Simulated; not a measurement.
According to plane-wave PAW r²SCAN+D4, MoSe$_{2}$ in the hexagonal phase (P6_3/mmc; Mo on 2c, Se on 4f) relaxes to a = 3.308 Å, c = 13.168 Å. Mo has 6 nearest neighbours from 2.53 Å (trigonal prismatic); Se has 3 nearest neighbours from 2.53 Å (trigonal pyramidal). Against the elements it lies at -0.76 eV/atom, with no fitted shifts.

It is gapped at this level: 1.03 eV (indirect). The valence maximum lies at Γ and the conduction minimum on the K–Γ line, 45 % of the way from K (6 equivalent valleys). The screened hybrid HSE06 puts the gap at 1.42 eV. Gap from r²SCAN+D4 with spin–orbit coupling: 1.02 eV. Electrons at the band edge weigh 0.51, 0.55, 0.80 mₑ (principal values). The hole mass is 0.86, 0.86, 1.1 mₑ (principal values).

The bulk modulus is 32.5 GPa. The relaxed-ion elastic constants in GPa are C11 = 182, C12 = 45.1, C13 = 9.7, C33 = 42.3, C44 = 13.8. The elastic constants imply a Debye temperature near 264 K. Perturbation theory gives ε∞ = 15.9 (xx = yy), 6.55 (zz). Letting the ions move raises it to ε0 = 16.3 (xx = yy), 6.61 (zz). Born charges are Mo -1.33, Se +0.66 e. Without the LO–TO term the highest mode at Γ lies at 44.0 meV. Bader charges are Mo +1.06, Se -0.53 e.

Measured, for comparison: gap (eV) 1.09 [bulk 2H; room temperature; as given in Carlos M. O. Bastos, Rafael Besse, Juarez L. F. Da Silva et al., Physical Review Materials (2019), arXiv:1903.08112] against 1.03 (1.02 with spin–orbit coupling); HSE06 1.42; a (Å) 3.289 [room temperature; 300 K; as given in arXiv:1605.07067] against 3.308; c (Å) 12.927 [room temperature; 300 K; as given in arXiv:1605.07067] against 13.168. The calculation is for a static lattice.

The r²SCAN+D4 relaxation kept the symmetry of its start. The run is not spin-polarised. The references are the lowest solids computed at this level, not always the standard phases. Spin–orbit coupling is left out wherever it is not named.

Potentials: the later of the program's two PAW sets.
